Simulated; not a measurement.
In DFT-LDA with PAW potentials, HfO₂ in the monoclinic phase (P2_1/c; Hf on 4e, O on 4e, O on 4e) relaxes to a = 5.047 Å, b = 5.140 Å, c = 5.216 Å, β = 99.6°. Its formation energy from the elements is -3.68 eV/atom, with no fitted shifts.

The Kohn–Sham gap is 3.94 eV (indirect). The electron mass is 0.92, 0.92, 3.2 mₑ (principal values). The hole mass is 1.8, 2.9, 15 mₑ (principal values).

The elastic constants imply a Debye temperature near 473 K. Born charges are Hf +5.16, O -2.60 to -2.56 e. Without the LO–TO term the highest mode at Γ lies at 772 cm⁻¹.

Measured, for comparison: gap (eV) 5.70 [temperature not stated; as given in Kamal Choudhary, Qin Zhang, Andrew C.E. Reid et al., Scientific Data (2018), arXiv:1804.01032] against 3.94 (no spin–orbit coupling). The calculation is for a static lattice.

The cell was relaxed with LDA under the symmetry of its start; of distortions, only those at the zone centre were tested. The run is not spin-polarised. The references are the lowest solids computed at this level, not always the standard phases (solids in place of the gases). Spin–orbit coupling is left out wherever it is not named.

Potentials: the later of the program's two PAW sets.
